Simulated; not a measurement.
# AlH4 (doublet): B2PLYP, RPA-PBE over a scan of the distance Al1–H4 along a hydrogen transfer, cc-pVDZ

Aim: run AlH4 (doublet) with these functionals over a scan of the distance Al1–H4 along a hydrogen transfer, and hold them against the top wave-function level at the same points.

The runs use an electronic-structure code, Gaussian basis; cc-pVDZ, all electrons in the functionals, frozen cores in the correlation of double hybrids and RPA.

To be run: B2PLYP, RPA-PBE, at 1.475 Å; 1.586 Å; 1.681 Å; 1.776 Å; 1.871 Å; 1.967 Å; 2.062 Å; 2.157 Å; 2.252 Å.

8 further runs of the same task are left out: 8 for a known fault of the program.

**1. The system**

The geometry derives from fragments relaxed apart (PBE0/def2-TZVP) and kept rigid, so it is no stationary point. A hydrogen atom is moved between rigid fragments.

5 atoms, charge 0, spin multiplicity 2.

Atoms are counted from 1 here; the program's logs count them from 0.

Bond lengths: Al1–H2 1.586 Å, Al1–H3 1.586 Å, Al1–H4 1.586 Å. Angles: H2–Al1–H3 120.0°, H2–Al1–H4 120.0°, H3–Al1–H4 120.0°.

No dispersion term is added.

The geometry shown and the zero of energy belong to the point 1.586 Å. The yardstick, FCI, and other wave-function levels (R restricted, U unrestricted, valence and pair active spaces) come from earlier runs.

**2. B2PLYP, 1.475 Å**

Contents of in.yaml:

```yaml
crystal:
  periodic: [false, false, false]
  atoms:
    - {symbol: Al, position_ang: [-0.093801, 0.000000, 0.000000]}
    - {symbol: H, position_ang: [-0.886724, 1.373384, 0.000000]}
    - {symbol: H, position_ang: [-0.886724, -1.373384, 0.000000]}
    - {symbol: H, position_ang: [1.381199, 0.000000, 0.000000]}
    - {symbol: H, position_ang: [2.903199, 0.000000, 0.000000]}
basis:
  gaussian: {orbitals: cc-pVDZ}
magnetization: {spin_polarized: true, initial_magnetization: 1}
hamiltonian: {xc: {name: B2PLYP}}
correlation: {electrons: outside_noble_gas}
```

On the command line:

```bash
$ dft run in.yaml --threads 1 --pin off --events-out ev --progress --plain --max-ram 2816MiB --backend cpu
```

The log of the run:

```text
Functional definition: B2PLYP
  name "B2PLYP"
  cite "Grimme, J. Chem. Phys. 124, 034108 (2006) doi:10.1063/1.2148954"
  cite "Becke, Phys. Rev. A 38, 3098 (1988) doi:10.1103/PhysRevA.38.3098"
  cite "Lee, Yang & Parr, Phys. Rev. B 37, 785 (1988) doi:10.1103/PhysRevB.37.785"
  parameter a = 0.53
  parameter c = 0.27
  exchange = (1 - a)*b88_x + a*exact_x
  correlation = (1 - c)*lyp_c + c*(mp2_os + mp2_ss)
353 factors; integrals over basis functions are off by at most 1.1e-3 eV
mean field evaluation 1: about -6653.3798 eV, gradient 5.7e0 eV
mean field evaluation 2: about -6653.3894 eV, gradient 5.7e0 eV
mean field evaluation 4: about -6653.8475 eV, gradient 5.5e-1 eV
mean field evaluation 8: about -6653.8560 eV, gradient 7.1e-3 eV
mean field evaluation 16: about -6653.8560 eV, gradient 8.1e-6 eV
mean field -6653.85598635 eV, -244.5246973527 hartree, gradient 8.1e-6 eV, S^2 0.753321; 0 other end points of the search recorded, 0 dependent functions left out
5 core orbitals not correlated: weight in the atoms' cores, before any rotation towards them, 1.000 or more for the frozen orbitals, at most 0.000 for the correlated occupied ones
reference -6653.85614618 eV, -244.5247032266 hartree; 4, 3 occupied and 29, 30 virtual orbitals, 353 factors
second order -2.71937025 eV of doubles, -0.00000000 eV of singles
Total energy: -6654.59037615 eV, -244.5516856802 hartree
```

Wall time 0.76 s (1 thread of AMD EPYC 7R13, shared host).

From the report: ⟨S²⟩ of the determinant 0.753 (pure doublet: 0.75).

**3. B2PLYP, 1.586 Å**

Contents of in.yaml:

```yaml
crystal:
  periodic: [false, false, false]
  atoms:
    - {symbol: Al, position_ang: [-0.097403, 0.000000, 0.000000]}
    - {symbol: H, position_ang: [-0.890327, 1.373384, 0.000000]}
    - {symbol: H, position_ang: [-0.890327, -1.373384, 0.000000]}
    - {symbol: H, position_ang: [1.488444, 0.000000, 0.000000]}
    - {symbol: H, position_ang: [2.899597, 0.000000, 0.000000]}
basis:
  gaussian: {orbitals: cc-pVDZ}
magnetization: {spin_polarized: true, initial_magnetization: 1}
hamiltonian: {xc: {name: B2PLYP}}
correlation: {electrons: outside_noble_gas}
```

Launched as before.

The log of the run, cut to the lines that bear on the results:

```text
Functional definition: B2PLYP
  name "B2PLYP"
  cite "Grimme, J. Chem. Phys. 124, 034108 (2006) doi:10.1063/1.2148954"
  cite "Becke, Phys. Rev. A 38, 3098 (1988) doi:10.1103/PhysRevA.38.3098"
  cite "Lee, Yang & Parr, Phys. Rev. B 37, 785 (1988) doi:10.1103/PhysRevB.37.785"
[...]
354 factors; integrals over basis functions are off by at most 2.3e-3 eV
[...]
mean field -6653.97202418 eV, -244.5289616644 hartree, gradient 7.1e-6 eV, S^2 0.756016; 0 other end points of the search recorded, 0 dependent functions left out
5 core orbitals not correlated: weight in the atoms' cores, before any rotation towards them, 1.000 or more for the frozen orbitals, at most 0.000 for the correlated occupied ones
reference -6653.97218390 eV, -244.5289675340 hartree; 4, 3 occupied and 29, 30 virtual orbitals, 354 factors
second order -2.76790083 eV of doubles, -0.00000000 eV of singles
Total energy: -6654.71951713 eV, -244.5564315235 hartree
```

Wall time 0.73 s (1 thread of AMD EPYC 7R13, shared host).

From the report: ⟨S²⟩ of the determinant 0.756 (pure doublet: 0.75).

**4. B2PLYP, 1.681 Å**

Contents of in.yaml:

```yaml
crystal:
  periodic: [false, false, false]
  atoms:
    - {symbol: Al, position_ang: [-0.100496, 0.000000, 0.000000]}
    - {symbol: H, position_ang: [-0.893420, 1.373384, 0.000000]}
    - {symbol: H, position_ang: [-0.893419, -1.373384, 0.000000]}
    - {symbol: H, position_ang: [1.580504, 0.000000, 0.000000]}
    - {symbol: H, position_ang: [2.896504, 0.000000, 0.000000]}
basis:
  gaussian: {orbitals: cc-pVDZ}
magnetization: {spin_polarized: true, initial_magnetization: 1}
hamiltonian: {xc: {name: B2PLYP}}
correlation: {electrons: outside_noble_gas}
```

Same command.

The log of the run, cut to the lines that bear on the results:

```text
Functional definition: B2PLYP
  name "B2PLYP"
  cite "Grimme, J. Chem. Phys. 124, 034108 (2006) doi:10.1063/1.2148954"
  cite "Becke, Phys. Rev. A 38, 3098 (1988) doi:10.1103/PhysRevA.38.3098"
  cite "Lee, Yang & Parr, Phys. Rev. B 37, 785 (1988) doi:10.1103/PhysRevB.37.785"
[...]
354 factors; integrals over basis functions are off by at most 1.5e-3 eV
[...]
mean field -6653.97929176 eV, -244.5292287431 hartree, gradient 2.2e-6 eV, S^2 0.760201; 0 other end points of the search recorded, 0 dependent functions left out
5 core orbitals not correlated: weight in the atoms' cores, before any rotation towards them, 1.000 or more for the frozen orbitals, at most 0.000 for the correlated occupied ones
reference -6653.97945143 eV, -244.5292346108 hartree; 4, 3 occupied and 29, 30 virtual orbitals, 354 factors
second order -2.82084045 eV of doubles, -0.00000000 eV of singles
Total energy: -6654.74107835 eV, -244.5572238839 hartree
```

Wall time 0.83 s (1 thread of AMD EPYC 7R13, shared host).

From the report: ⟨S²⟩ of the determinant 0.760 (pure doublet: 0.75).

From 1.586 Å: -0.022 eV.

**5. B2PLYP, 1.776 Å**

Contents of in.yaml:

```yaml
crystal:
  periodic: [false, false, false]
  atoms:
    - {symbol: Al, position_ang: [-0.103583, 0.000000, 0.000000]}
    - {symbol: H, position_ang: [-0.896507, 1.373384, 0.000000]}
    - {symbol: H, position_ang: [-0.896507, -1.373384, 0.000000]}
    - {symbol: H, position_ang: [1.672417, 0.000000, 0.000000]}
    - {symbol: H, position_ang: [2.893417, 0.000000, 0.000000]}
basis:
  gaussian: {orbitals: cc-pVDZ}
magnetization: {spin_polarized: true, initial_magnetization: 1}
hamiltonian: {xc: {name: B2PLYP}}
correlation: {electrons: outside_noble_gas}
```

Launched as before.

The log of the run, cut to the lines that bear on the results:

```text
Functional definition: B2PLYP
  name "B2PLYP"
  cite "Grimme, J. Chem. Phys. 124, 034108 (2006) doi:10.1063/1.2148954"
  cite "Becke, Phys. Rev. A 38, 3098 (1988) doi:10.1103/PhysRevA.38.3098"
  cite "Lee, Yang & Parr, Phys. Rev. B 37, 785 (1988) doi:10.1103/PhysRevB.37.785"
[...]
354 factors; integrals over basis functions are off by at most 1.0e-3 eV
[...]
mean field -6653.97108029 eV, -244.5289269770 hartree, gradient 1.7e-6 eV, S^2 0.765897; 0 other end points of the search recorded, 0 dependent functions left out
5 core orbitals not correlated: weight in the atoms' cores, before any rotation towards them, 1.000 or more for the frozen orbitals, at most 0.000 for the correlated occupied ones
reference -6653.97123977 eV, -244.5289328377 hartree; 4, 3 occupied and 29, 30 virtual orbitals, 354 factors
second order -2.87905256 eV of doubles, -0.00000000 eV of singles
Total energy: -6654.74858396 eV, -244.5574997098 hartree
```

Run time: 0.79 s. Hardware: 1 thread of AMD EPYC 7R13, shared host.

From the report: ⟨S²⟩ of the determinant 0.766 (pure doublet: 0.75).

From 1.586 Å: -0.029 eV.

**6. B2PLYP, 1.871 Å**

Contents of in.yaml:

```yaml
crystal:
  periodic: [false, false, false]
  atoms:
    - {symbol: Al, position_ang: [-0.106671, 0.000000, 0.000000]}
    - {symbol: H, position_ang: [-0.899595, 1.373384, 0.000000]}
    - {symbol: H, position_ang: [-0.899594, -1.373384, 0.000000]}
    - {symbol: H, position_ang: [1.764329, 0.000000, 0.000000]}
    - {symbol: H, position_ang: [2.890329, 0.000000, 0.000000]}
basis:
  gaussian: {orbitals: cc-pVDZ}
magnetization: {spin_polarized: true, initial_magnetization: 1}
hamiltonian: {xc: {name: B2PLYP}}
correlation: {electrons: outside_noble_gas}
```

Same command.

The log of the run, cut to the lines that bear on the results:

```text
Functional definition: B2PLYP
  name "B2PLYP"
  cite "Grimme, J. Chem. Phys. 124, 034108 (2006) doi:10.1063/1.2148954"
  cite "Becke, Phys. Rev. A 38, 3098 (1988) doi:10.1103/PhysRevA.38.3098"
  cite "Lee, Yang & Parr, Phys. Rev. B 37, 785 (1988) doi:10.1103/PhysRevB.37.785"
[...]
353 factors; integrals over basis functions are off by at most 1.4e-3 eV
[...]
mean field -6654.00765197 eV, -244.5302709617 hartree, gradient 5.4e-6 eV, S^2 0.770146; 0 other end points of the search recorded, 0 dependent functions left out
5 core orbitals not correlated: weight in the atoms' cores, before any rotation towards them, 1.000 or more for the frozen orbitals, at most 0.000 for the correlated occupied ones
reference -6654.00781055 eV, -244.5302767892 hartree; 4, 3 occupied and 29, 30 virtual orbitals, 353 factors
second order -2.93377517 eV of doubles, -0.00000000 eV of singles
Total energy: -6654.79992985 eV, -244.5593866365 hartree
```

Run time: 0.79 s. Hardware: 1 thread of AMD EPYC 7R13, shared host.

From the report: ⟨S²⟩ of the determinant 0.770 (pure doublet: 0.75).

From 1.586 Å: -0.080 eV.

**7. B2PLYP, 1.967 Å**

Contents of in.yaml:

```yaml
crystal:
  periodic: [false, false, false]
  atoms:
    - {symbol: Al, position_ang: [-0.109791, 0.000000, 0.000000]}
    - {symbol: H, position_ang: [-0.902715, 1.373384, 0.000000]}
    - {symbol: H, position_ang: [-0.902714, -1.373384, 0.000000]}
    - {symbol: H, position_ang: [1.857209, 0.000000, 0.000000]}
    - {symbol: H, position_ang: [2.887209, 0.000000, 0.000000]}
basis:
  gaussian: {orbitals: cc-pVDZ}
magnetization: {spin_polarized: true, initial_magnetization: 1}
hamiltonian: {xc: {name: B2PLYP}}
correlation: {electrons: outside_noble_gas}
```

Same command.

The log of the run, cut to the lines that bear on the results:

```text
Functional definition: B2PLYP
  name "B2PLYP"
  cite "Grimme, J. Chem. Phys. 124, 034108 (2006) doi:10.1063/1.2148954"
  cite "Becke, Phys. Rev. A 38, 3098 (1988) doi:10.1103/PhysRevA.38.3098"
  cite "Lee, Yang & Parr, Phys. Rev. B 37, 785 (1988) doi:10.1103/PhysRevB.37.785"
[...]
352 factors; integrals over basis functions are off by at most 1.2e-3 eV
[...]
mean field -6654.12919783 eV, -244.5347376896 hartree, gradient 4.4e-6 eV, S^2 0.768797; 0 other end points of the search recorded, 0 dependent functions left out
5 core orbitals not correlated: weight in the atoms' cores, before any rotation towards them, 1.000 or more for the frozen orbitals, at most 0.000 for the correlated occupied ones
reference -6654.12935403 eV, -244.5347434297 hartree; 4, 3 occupied and 29, 30 virtual orbitals, 352 factors
second order -2.97179311 eV of doubles, -0.00000000 eV of singles
Total energy: -6654.93173817 eV, -244.5642305030 hartree
```

Wall time 0.74 s (1 thread of AMD EPYC 7R13, shared host).

From the report: ⟨S²⟩ of the determinant 0.769 (pure doublet: 0.75).

From 1.586 Å: -0.212 eV.

**8. B2PLYP, 2.062 Å**

Contents of in.yaml:

```yaml
crystal:
  periodic: [false, false, false]
  atoms:
    - {symbol: Al, position_ang: [-0.112878, 0.000000, 0.000000]}
    - {symbol: H, position_ang: [-0.905802, 1.373384, 0.000000]}
    - {symbol: H, position_ang: [-0.905802, -1.373384, 0.000000]}
    - {symbol: H, position_ang: [1.949122, 0.000000, 0.000000]}
    - {symbol: H, position_ang: [2.884122, 0.000000, 0.000000]}
basis:
  gaussian: {orbitals: cc-pVDZ}
magnetization: {spin_polarized: true, initial_magnetization: 1}
hamiltonian: {xc: {name: B2PLYP}}
correlation: {electrons: outside_noble_gas}
```

The command is unchanged.

The log of the run, cut to the lines that bear on the results:

```text
Functional definition: B2PLYP
  name "B2PLYP"
  cite "Grimme, J. Chem. Phys. 124, 034108 (2006) doi:10.1063/1.2148954"
  cite "Becke, Phys. Rev. A 38, 3098 (1988) doi:10.1103/PhysRevA.38.3098"
  cite "Lee, Yang & Parr, Phys. Rev. B 37, 785 (1988) doi:10.1103/PhysRevB.37.785"
[...]
352 factors; integrals over basis functions are off by at most 1.2e-3 eV
[...]
mean field -6654.32322458 eV, -244.5418680410 hartree, gradient 3.1e-6 eV, S^2 0.762969; 2 other end points of the search recorded, 0 dependent functions left out
5 core orbitals not correlated: weight in the atoms' cores, before any rotation towards them, 1.000 or more for the frozen orbitals, at most 0.000 for the correlated occupied ones
reference -6654.32337686 eV, -244.5418736371 hartree; 4, 3 occupied and 29, 30 virtual orbitals, 352 factors
second order -2.97712272 eV of doubles, -0.00000000 eV of singles
Total energy: -6655.12719999 eV, -244.5714135925 hartree
```

Run time: 0.97 s. Hardware: 1 thread of AMD EPYC 7R13, shared host.

From the report: ⟨S²⟩ of the determinant 0.763 (pure doublet: 0.75).

From 1.586 Å: -0.408 eV.

**9. B2PLYP, 2.157 Å**

Contents of in.yaml:

```yaml
crystal:
  periodic: [false, false, false]
  atoms:
    - {symbol: Al, position_ang: [-0.115966, 0.000000, 0.000000]}
    - {symbol: H, position_ang: [-0.908890, 1.373384, 0.000000]}
    - {symbol: H, position_ang: [-0.908889, -1.373384, 0.000000]}
    - {symbol: H, position_ang: [2.041034, 0.000000, 0.000000]}
    - {symbol: H, position_ang: [2.881034, 0.000000, 0.000000]}
basis:
  gaussian: {orbitals: cc-pVDZ}
magnetization: {spin_polarized: true, initial_magnetization: 1}
hamiltonian: {xc: {name: B2PLYP}}
correlation: {electrons: outside_noble_gas}
```

The command is unchanged.

The log of the run, cut to the lines that bear on the results:

```text
Functional definition: B2PLYP
  name "B2PLYP"
  cite "Grimme, J. Chem. Phys. 124, 034108 (2006) doi:10.1063/1.2148954"
  cite "Becke, Phys. Rev. A 38, 3098 (1988) doi:10.1103/PhysRevA.38.3098"
  cite "Lee, Yang & Parr, Phys. Rev. B 37, 785 (1988) doi:10.1103/PhysRevB.37.785"
[...]
352 factors; integrals over basis functions are off by at most 1.1e-3 eV
[...]
mean field -6654.51911970 eV, -244.5490670538 hartree, gradient 1.8e-6 eV, S^2 0.757643; 2 other end points of the search recorded, 0 dependent functions left out
5 core orbitals not correlated: weight in the atoms' cores, before any rotation towards them, 1.000 or more for the frozen orbitals, at most 0.000 for the correlated occupied ones
reference -6654.51926798 eV, -244.5490725030 hartree; 4, 3 occupied and 29, 30 virtual orbitals, 352 factors
second order -2.94862255 eV of doubles, -0.00000000 eV of singles
Total energy: -6655.31539607 eV, -244.5783296706 hartree
```

It took 0.76 s on 1 thread of AMD EPYC 7R13, shared host.

From the report: ⟨S²⟩ of the determinant 0.758 (pure doublet: 0.75).

From 1.586 Å: -0.596 eV.

**10. B2PLYP, 2.252 Å**

Contents of in.yaml:

```yaml
crystal:
  periodic: [false, false, false]
  atoms:
    - {symbol: Al, position_ang: [-0.119053, 0.000000, 0.000000]}
    - {symbol: H, position_ang: [-0.911977, 1.373384, 0.000000]}
    - {symbol: H, position_ang: [-0.911977, -1.373384, 0.000000]}
    - {symbol: H, position_ang: [2.132947, 0.000000, 0.000000]}
    - {symbol: H, position_ang: [2.877947, 0.000000, 0.000000]}
basis:
  gaussian: {orbitals: cc-pVDZ}
magnetization: {spin_polarized: true, initial_magnetization: 1}
hamiltonian: {xc: {name: B2PLYP}}
correlation: {electrons: outside_noble_gas}
```

The command is unchanged.

The log of the run, cut to the lines that bear on the results:

```text
Functional definition: B2PLYP
  name "B2PLYP"
  cite "Grimme, J. Chem. Phys. 124, 034108 (2006) doi:10.1063/1.2148954"
  cite "Becke, Phys. Rev. A 38, 3098 (1988) doi:10.1103/PhysRevA.38.3098"
  cite "Lee, Yang & Parr, Phys. Rev. B 37, 785 (1988) doi:10.1103/PhysRevB.37.785"
[...]
350 factors; integrals over basis functions are off by at most 1.3e-3 eV
[...]
mean field -6654.58914711 eV, -244.5516405137 hartree, gradient 2.3e-6 eV, S^2 0.754756; 2 other end points of the search recorded, 0 dependent functions left out
5 core orbitals not correlated: weight in the atoms' cores, before any rotation towards them, 1.000 or more for the frozen orbitals, at most 0.000 for the correlated occupied ones
reference -6654.58929265 eV, -244.5516458624 hartree; 4, 3 occupied and 29, 30 virtual orbitals, 350 factors
second order -2.90025191 eV of doubles, -0.00000000 eV of singles
Total energy: -6655.37236067 eV, -244.5804230812 hartree
```

Wall time 0.79 s (1 thread of AMD EPYC 7R13, shared host).

From the report: ⟨S²⟩ of the determinant 0.755 (pure doublet: 0.75).

From 1.586 Å: -0.653 eV.

**11. RPA-PBE, 1.475 Å**

Contents of in.yaml:

```yaml
crystal:
  periodic: [false, false, false]
  atoms:
    - {symbol: Al, position_ang: [-0.093801, 0.000000, 0.000000]}
    - {symbol: H, position_ang: [-0.886724, 1.373384, 0.000000]}
    - {symbol: H, position_ang: [-0.886724, -1.373384, 0.000000]}
    - {symbol: H, position_ang: [1.381199, 0.000000, 0.000000]}
    - {symbol: H, position_ang: [2.903199, 0.000000, 0.000000]}
basis:
  gaussian: {orbitals: cc-pVDZ}
magnetization: {spin_polarized: true, initial_magnetization: 1}
hamiltonian: {xc: {name: PBE}}
correlation: {method: rpa, electrons: outside_noble_gas}
```

The command is unchanged.

The log of the run, cut to the lines that bear on the results:

```text
Functional definition: PBE
  name "PBE"
  cite "Perdew, Burke & Ernzerhof, Phys. Rev. Lett. 77, 3865 (1996) doi:10.1103/PhysRevLett.77.3865"
  parent pbe
[...]
353 factors; integrals over basis functions are off by at most 1.1e-3 eV
[...]
mean field -6653.93367856 eV, -244.5275524889 hartree, gradient 1.8e-6 eV, S^2 0.751831; 0 other end points of the search recorded, 0 dependent functions left out
5 core orbitals not correlated: weight in the atoms' cores, before any rotation towards them, 1.000 or more for the frozen orbitals, at most 0.000 for the correlated occupied ones
reference -6642.32752622 eV, -244.1010342573 hartree; 4, 3 occupied and 29, 30 virtual orbitals, 353 factors
Total energy: -6647.88856219 eV, -244.3053985598 hartree
```

It took 0.73 s on 1 thread of AMD EPYC 7R13, shared host.

From the report: ⟨S²⟩ of the determinant 0.752 (pure doublet: 0.75).

**12. RPA-PBE, 1.586 Å**

Contents of in.yaml:

```yaml
crystal:
  periodic: [false, false, false]
  atoms:
    - {symbol: Al, position_ang: [-0.097403, 0.000000, 0.000000]}
    - {symbol: H, position_ang: [-0.890327, 1.373384, 0.000000]}
    - {symbol: H, position_ang: [-0.890327, -1.373384, 0.000000]}
    - {symbol: H, position_ang: [1.488444, 0.000000, 0.000000]}
    - {symbol: H, position_ang: [2.899597, 0.000000, 0.000000]}
basis:
  gaussian: {orbitals: cc-pVDZ}
magnetization: {spin_polarized: true, initial_magnetization: 1}
hamiltonian: {xc: {name: PBE}}
correlation: {method: rpa, electrons: outside_noble_gas}
```

Launched as before.

The log of the run, cut to the lines that bear on the results:

```text
Functional definition: PBE
  name "PBE"
  cite "Perdew, Burke & Ernzerhof, Phys. Rev. Lett. 77, 3865 (1996) doi:10.1103/PhysRevLett.77.3865"
  parent pbe
[...]
354 factors; integrals over basis functions are off by at most 2.3e-3 eV
[...]
mean field -6654.12474579 eV, -244.5345740801 hartree, gradient 2.4e-6 eV, S^2 0.753016; 0 other end points of the search recorded, 0 dependent functions left out
5 core orbitals not correlated: weight in the atoms' cores, before any rotation towards them, 1.000 or more for the frozen orbitals, at most 0.000 for the correlated occupied ones
reference -6642.35522731 eV, -244.1020522536 hartree; 4, 3 occupied and 29, 30 virtual orbitals, 354 factors
Total energy: -6648.00557603 eV, -244.3096987391 hartree
```

Run time: 0.64 s. Hardware: 1 thread of AMD EPYC 7R13, shared host.

From the report: ⟨S²⟩ of the determinant 0.753 (pure doublet: 0.75).

**13. RPA-PBE, 1.681 Å**

Contents of in.yaml:

```yaml
crystal:
  periodic: [false, false, false]
  atoms:
    - {symbol: Al, position_ang: [-0.100496, 0.000000, 0.000000]}
    - {symbol: H, position_ang: [-0.893420, 1.373384, 0.000000]}
    - {symbol: H, position_ang: [-0.893419, -1.373384, 0.000000]}
    - {symbol: H, position_ang: [1.580504, 0.000000, 0.000000]}
    - {symbol: H, position_ang: [2.896504, 0.000000, 0.000000]}
basis:
  gaussian: {orbitals: cc-pVDZ}
magnetization: {spin_polarized: true, initial_magnetization: 1}
hamiltonian: {xc: {name: PBE}}
correlation: {method: rpa, electrons: outside_noble_gas}
```

The command is unchanged.

The log of the run, cut to the lines that bear on the results:

```text
Functional definition: PBE
  name "PBE"
  cite "Perdew, Burke & Ernzerhof, Phys. Rev. Lett. 77, 3865 (1996) doi:10.1103/PhysRevLett.77.3865"
  parent pbe
[...]
354 factors; integrals over basis functions are off by at most 1.5e-3 eV
[...]
mean field -6654.20763076 eV, -244.5376200467 hartree, gradient 2.6e-6 eV, S^2 0.754443; 4 other end points of the search recorded, 0 dependent functions left out
5 core orbitals not correlated: weight in the atoms' cores, before any rotation towards them, 1.000 or more for the frozen orbitals, at most 0.000 for the correlated occupied ones
reference -6642.27722437 eV, -244.0991856983 hartree; 4, 3 occupied and 29, 30 virtual orbitals, 354 factors
Total energy: -6648.02398969 eV, -244.3103754287 hartree
```

It took 1.6 s on 1 thread of AMD EPYC 7R13, shared host.

From the report: ⟨S²⟩ of the determinant 0.754 (pure doublet: 0.75).

From 1.586 Å: -0.018 eV.

[end of part 1 of 2]
